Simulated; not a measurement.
# CHSi (doublet): one geometry, many settings at distance Si1–C2 = 1.888 Å

What do other methods and options give for CHSi (doublet) at this geometry, and how long do they take?

The runs use an electronic-structure code, Gaussian basis; the settings change from run to run.

24 further runs of the same task are left out: 1 for a mislabelled method, 5 for a known fault of the program, 16 that didn't finish, 2 set aside as unsound or not needed.

### 1 What is computed

The geometry derives from a PBE0/def2-TZVP stationary point (not a proven minimum). One bond is set to the value named and the two fragments are kept rigid.

3 atoms, charge 0, spin multiplicity 2.

Atoms are counted from 1 here; the program's logs count them from 0.

Bond lengths: Si1–C2 1.888 Å, C2–H3 1.079 Å. Angles: Si1–C2–H3 180.0°.

As a file:

| atom | x (Å) | y (Å) | z (Å) |
| --- | --- | --- | --- |
| Si1 | 0.0000 | 0.0000 | 1.6185 |
| C2 | 0.0000 | 0.0000 | -0.2695 |
| H3 | 0.0000 | 0.0000 | -1.3489 |

### 2 CASCI(3,5)/6-31G

in.yaml reads:

```yaml
crystal:
  periodic: [false, false, false]
  atoms:
    - {symbol: Si, position_ang: [0.000000, 0.000000, 1.618474]}
    - {symbol: C, position_ang: [0.000000, 0.000000, -0.269526]}
    - {symbol: H, position_ang: [0.000000, 0.000000, -1.348949]}
basis:
  gaussian: {orbitals: 6-31G}
magnetization: {spin_polarized: false, initial_magnetization: 1}
correlation: {active_space: {window: {electrons: 3, orbitals: 5}, fixed_orbitals: true}}
scf: {lower_state_search: off}
```

Run with:

```
$ dft run in.yaml --threads 1 --pin off --events-out ev --progress --plain --max-ram 2393MiB
```

The program printed:

```text
Functional definition: HF
  name "HF"
  cite "Fock, Z. Phys. 61, 126 (1930) doi:10.1007/BF01340294"
  parent pbe
  exchange = exact_x
  correlation = 0
these checks for a lower state are left out or cut short: stability, starts, cluster_reference, orbital_swaps, neighbouring_geometries, increment
299 factors; integrals over basis functions are off by at most 2.6e-4 eV
mean field evaluation 1: about -8901.9432 eV, gradient 1.4e1 eV
mean field evaluation 2: about -8901.9445 eV, gradient 1.4e1 eV
mean field evaluation 4: about -8902.7541 eV, gradient 2.7e0 eV
mean field evaluation 8: about -8902.8547 eV, gradient 1.8e-1 eV
mean field -8902.85510869 eV, -327.1738906726 hartree, gradient 2.6e-6 eV, S^2 0.750000; 0 other end points of the search recorded, 0 dependent functions left out
reference -8902.85510869 eV, -327.1738906726 hartree; 11, 10 occupied and 13, 14 virtual orbitals, 299 factors
state -8903.96751184 eV, -327.2147707343 hartree
Total energy: -8903.96751184 eV, -327.2147707343 hartree
Checks for a lower state left out: stability, starts, cluster_reference, orbital_swaps, neighbouring_geometries, increment
```

Wall time 0.15 s (1 thread of Intel Xeon Platinum 8488C, shared host).

From the report: 14 determinants; active occupations 1.83, 0.97, 0.16, 0.03, 0.00.

### 3 CCSD(T) on ROHF/6-31G

in.yaml, as its differences from that of step 2:

```diff
@@ -9,3 +9,3 @@
 magnetization: {spin_polarized: false, initial_magnetization: 1}
-correlation: {active_space: {window: {electrons: 3, orbitals: 5}, fixed_orbitals: true}}
-scf: {lower_state_search: off}
+correlation: {method: ccsd_t, electrons: all, diis_vectors: 4}
+scf: {omitted_lower_state_checks: [cluster_reference]}
```

Same command.

The program printed, shortened:

```text
Functional definition: HF
  name "HF"
  cite "Fock, Z. Phys. 61, 126 (1930) doi:10.1007/BF01340294"
  parent pbe
[...]
299 factors; integrals over basis functions are off by at most 2.6e-4 eV
[...]
mean field -8902.85510869 eV, -327.1738906726 hartree, gradient 2.6e-6 eV, S^2 0.750000; 7 other end points of the search recorded, 0 dependent functions left out
reference -8902.85510869 eV, -327.1738906726 hartree; 11, 10 occupied and 13, 14 virtual orbitals, 299 factors
second order -3.73038583 eV of doubles, -0.02303213 eV of singles
cycle   1  -3.97162907 eV  change   -2.2e-1 eV  update   1.0e-1
[...]
cycle  14  -4.36882642 eV  change   -1.3e-5 eV  update   1.9e-5
perturbative correction -0.18093133 eV, -0.0066491038 hartree
Total energy: -8907.40486644 eV, -327.3410911858 hartree
Checks for a lower state left out: cluster_reference
```

Wall time 0.72 s (1 thread of Intel Xeon Platinum 8488C, shared host).

From the report: correlation -4.5498 eV; T1 0.025; largest double amplitude 0.21.

### 4 MP2 on UHF/6-31G

in.yaml reads:

```yaml
crystal:
  periodic: [false, false, false]
  atoms:
    - {symbol: Si, position_ang: [0.000000, 0.000000, 1.618474]}
    - {symbol: C, position_ang: [0.000000, 0.000000, -0.269526]}
    - {symbol: H, position_ang: [0.000000, 0.000000, -1.348949]}
basis:
  gaussian: {orbitals: 6-31G}
magnetization: {spin_polarized: true, initial_magnetization: 1}
correlation: {method: mp2, electrons: all}
```

Launched as before.

The program printed:

```text
Functional definition: HF
  name "HF"
  cite "Fock, Z. Phys. 61, 126 (1930) doi:10.1007/BF01340294"
  parent pbe
  exchange = exact_x
  correlation = 0
299 factors; integrals over basis functions are off by at most 2.6e-4 eV
mean field evaluation 1: about -8901.9133 eV, gradient 1.1e1 eV
mean field evaluation 2: about -8901.9147 eV, gradient 1.1e1 eV
mean field evaluation 4: about -8902.8465 eV, gradient 1.7e0 eV
mean field evaluation 8: about -8902.8070 eV, gradient 5.3e-1 eV
mean field evaluation 16: about -8903.6608 eV, gradient 1.2e-6 eV
mean field evaluation 32: about -8902.2531 eV, gradient 3.1e-1 eV
mean field evaluation 64: about -8903.6278 eV, gradient 4.7e-1 eV
mean field evaluation 96: about -8902.9466 eV, gradient 1.2e0 eV
mean field -8903.66079237 eV, -327.2034990014 hartree, gradient 1.2e-6 eV, S^2 1.449972; 12 other end points of the search recorded, 0 dependent functions left out
reference -8903.66079237 eV, -327.2034990014 hartree; 11, 10 occupied and 13, 14 virtual orbitals, 299 factors
second order -2.45349462 eV of doubles, -0.00000000 eV of singles
Total energy: -8906.11428699 eV, -327.2936632658 hartree
```

It took 0.39 s on 1 thread of Intel Xeon Platinum 8488C, shared host.

From the report: ⟨S²⟩ of the determinant 1.450 (pure doublet: 0.75). The determinant is far from a pure spin state, so its energy mixes those of several spin states (harmless only where they are near-degenerate, as at dissociation).

### 5 CCSD(T) on UHF/def2-SVP

in.yaml, as its differences from that of step 4:

```diff
@@ -7,4 +7,6 @@
 basis:
-  gaussian: {orbitals: 6-31G}
+  gaussian: {orbitals: def2-SVP, fitting: {mean_field: def2-universal-jkfit}}
 magnetization: {spin_polarized: true, initial_magnetization: 1}
-correlation: {method: mp2, electrons: all}
+correlation: {method: ccsd_t, electrons: outside_noble_gas}
+accuracy: high
+scf: {lower_state_search: off}
```

The command is unchanged.

The program printed, shortened:

```text
Functional definition: HF
  name "HF"
  cite "Fock, Z. Phys. 61, 126 (1930) doi:10.1007/BF01340294"
  parent pbe
[...]
221 factors; integrals over basis functions are off by at most 2.3e-1 eV
[...]
mean field -8901.47456200 eV, -327.1231565174 hartree, gradient 1.0e-8 eV, S^2 1.447416; 0 other end points of the search recorded, 0 dependent functions left out
6 core orbitals not correlated: weight in the atoms' cores, before any rotation towards them, 1.000 or more for the frozen orbitals, at most 0.000 for the correlated occupied ones
reference -8901.47456200 eV, -327.1231565174 hartree; 5, 4 occupied and 26, 27 virtual orbitals, 221 factors
second order -4.07954612 eV of doubles, -0.00000000 eV of singles
cycle   1  -4.68271116 eV  change   -6.0e-1 eV  update   9.4e-2
[...]
cycle  30  -5.37814206 eV  change   2.8e-11 eV  update  5.3e-10
perturbative correction -0.27446437 eV, -0.0100863797 hartree
Total energy: -8907.12716844 eV, -327.3308859725 hartree
Checks for a lower state left out: stability, starts, cluster_reference, orbital_swaps, neighbouring_geometries, increment
```

Run time: 0.66 s. Hardware: 1 thread of Intel Xeon Platinum 8488C, shared host.

From the report: ⟨S²⟩ of the determinant 1.447 (pure doublet: 0.75); correlation -5.6526 eV; T1 0.092; largest double amplitude 0.20. The determinant is far from a pure spin state, so its energy mixes those of several spin states (harmless only where they are near-degenerate, as at dissociation).

### 6 CCSDT(Q) on UHF/6-31G

in.yaml reads:

```yaml
crystal:
  periodic: [false, false, false]
  atoms:
    - {symbol: Si, position_ang: [0.000000, 0.000000, 1.618474]}
    - {symbol: C, position_ang: [0.000000, 0.000000, -0.269526]}
    - {symbol: H, position_ang: [0.000000, 0.000000, -1.348949]}
basis:
  gaussian: {orbitals: 6-31G}
magnetization: {spin_polarized: true, initial_magnetization: 1}
correlation: {method: ccsdt_q, electrons: outside_noble_gas}
accuracy: high
```

The command is unchanged.

The program printed, shortened:

```text
Functional definition: HF
  name "HF"
  cite "Fock, Z. Phys. 61, 126 (1930) doi:10.1007/BF01340294"
  parent pbe
[...]
517 factors; integrals over basis functions are off by at most 2.6e-9 eV
[...]
mean field -8903.66081482 eV, -327.2034998266 hartree, gradient 2.1e-8 eV, S^2 1.449972; 13 other end points of the search recorded, 0 dependent functions left out
determinant -8903.66081482 eV, -327.2034998266 hartree, with singles and doubles -8907.09188086 eV, -327.3295891781 hartree
determinant -8903.05381047 eV, -327.1811928282 hartree, with singles and doubles -8907.03817012 eV, -327.3276153445 hartree
determinant -8902.26399771 eV, -327.1521677447 hartree, with singles and doubles -8905.30959828 eV, -327.2640915013 hartree
determinant -8901.66437394 eV, -327.1301319774 hartree, with singles and doubles -8904.56683387 eV, -327.2367954125 hartree
[...]
determinant -8903.05381047 eV, -327.1811928282 hartree, with singles and doubles -8907.08219910 eV, -327.3292333799 hartree
determinant -8902.86419001 eV, -327.1742244049 hartree, with singles and doubles -8907.08970017 eV, -327.3295090389 hartree
determinant -8902.86419001 eV, -327.1742244049 hartree, with singles and doubles -8907.09183122 eV, -327.3295873535 hartree
6 core orbitals not correlated: weight in the atoms' cores, before any rotation towards them, 1.000 or more for the frozen orbitals, at most 0.000 for the correlated occupied ones
reference -8903.66081482 eV, -327.2034998266 hartree; 5, 4 occupied and 13, 14 virtual orbitals, 517 factors
second order -2.31539396 eV of doubles, -0.00000000 eV of singles
cycle   1  -2.71722904 eV  change   -4.0e-1 eV  update   9.5e-2
[...]
cycle  39  -3.64665849 eV  change   2.1e-10 eV  update  1.7e-10
perturbative correction -0.02363911 eV, -0.0008687214 hartree
Total energy: -8907.33111242 eV, -327.3383807756 hartree
```

Wall time 4.9 s (1 thread of Intel Xeon Platinum 8488C, shared host).

From the report: ⟨S²⟩ of the determinant 1.450 (pure doublet: 0.75); correlation -3.6703 eV; T1 0.110; largest double amplitude 0.28. The determinant is far from a pure spin state, so its energy mixes those of several spin states (harmless only where they are near-degenerate, as at dissociation).

### 7 CCSDT on UHF/def2-SVP

in.yaml, as its differences from that of step 6:

```diff
@@ -7,5 +7,5 @@
 basis:
-  gaussian: {orbitals: 6-31G}
+  gaussian: {orbitals: def2-SVP}
 magnetization: {spin_polarized: true, initial_magnetization: 1}
-correlation: {method: ccsdt_q, electrons: outside_noble_gas}
-accuracy: high
+correlation: {method: ccsdt, electrons: outside_noble_gas}
+output: {forces: true}
```

The command is unchanged.

The program printed, shortened:

```text
Functional definition: HF
  name "HF"
  cite "Fock, Z. Phys. 61, 126 (1930) doi:10.1007/BF01340294"
  parent pbe
[...]
587 factors; integrals over basis functions are off by at most 1.7e-7 eV
[...]
mean field -8901.47492747 eV, -327.1231699481 hartree, gradient 1.5e-6 eV, S^2 1.447363; 16 other end points of the search recorded, 0 dependent functions left out
determinant -8901.47492747 eV, -327.1231699481 hartree, with singles and doubles -8906.82896562 eV, -327.3199272210 hartree
determinant -8900.97525785 eV, -327.1048074284 hartree, with singles and doubles -8906.75261886 eV, -327.3171215295 hartree
determinant -8899.93475926 eV, -327.0665698104 hartree, with singles and doubles -8904.64172958 eV, -327.2395477792 hartree
determinant -8899.69872479 eV, -327.0578957037 hartree, with singles and doubles -8904.58034989 eV, -327.2372921173 hartree
[...]
determinant -8900.77504513 eV, -327.0974497467 hartree, with singles and doubles -8906.84845600 eV, -327.3206434794 hartree
6 core orbitals not correlated: weight in the atoms' cores, before any rotation towards them, 1.000 or more for the frozen orbitals, at most 0.000 for the correlated occupied ones
reference -8901.47492747 eV, -327.1231699481 hartree; 5, 4 occupied and 26, 27 virtual orbitals, 587 factors
second order -4.07713292 eV of doubles, -0.00000000 eV of singles
cycle   1  -4.67937657 eV  change   -6.0e-1 eV  update   1.0e-1
[...]
cycle  27  -5.74768387 eV  change    1.1e-6 eV  update   2.9e-7
[...]
Total energy: -8907.22261134 eV, -327.3343934343 hartree
Atom 0 at     0.000000     0.000000     1.618474 Å, force     0.000000     0.000000    -3.861363 eV/Å
Atom 1 at     0.000000     0.000000    -0.269526 Å, force     0.000000     0.000000     4.409410 eV/Å
Atom 2 at     0.000000     0.000000    -1.348949 Å, force    -0.000000     0.000000    -0.548047 eV/Å
Dipole moment:     0.000000     0.000000    -0.017752 e Å
```

Wall time 39 s (1 thread of Intel Xeon Platinum 8488C, shared host); peak memory 0.47 GiB.

From the report: ⟨S²⟩ of the determinant 1.447 (pure doublet: 0.75); correlation -5.7477 eV; T1 0.113; largest double amplitude 0.27. The determinant is far from a pure spin state, so its energy mixes those of several spin states (harmless only where they are near-degenerate, as at dissociation).

### 8 The runs in one table

Where basis and cores are those of an earlier FCI/6-31G run (-8907.3304 eV), and the state is the same kind, the miss against it is given.

| level | correlated | functions | energy (eV) | from FCI (meV) | time |
| --- | --- | --- | --- | --- | --- |
| CASCI(3,5)/6-31G |  | 24 | -8903.9675 | 3362.9 | 0.15 s |
| CCSD(T) on ROHF/6-31G | all | 24 | -8907.4049 |  | 0.72 s |
| MP2 on UHF/6-31G | all | 24 | -8906.1143 |  | 0.39 s |
| CCSD(T) on UHF/def2-SVP | outside noble gas | 37 | -8907.1272 |  | 0.66 s |
| CCSDT(Q) on UHF/6-31G | outside noble gas | 24 | -8907.3311 | -0.7 | 4.9 s |
| CCSDT on UHF/def2-SVP | outside noble gas | 37 | -8907.2226 |  | 39 s |

### 9 Outcome

```
quantity                        value
    runs                            6
quickest     CASCI(3,5)/6-31G, 0.15 s
 slowest  CCSDT on UHF/def2-SVP, 39 s
```

**Reading.** Total energies in different bases, with other cores or another treatment of relativity can't be set against each other. CCSDT on UHF/def2-SVP took 257 times as long as CASCI(3,5)/6-31G; the jobs differ in more than the method. Hartree-Fock, CASSCF and CASCI lack dynamic correlation by design.
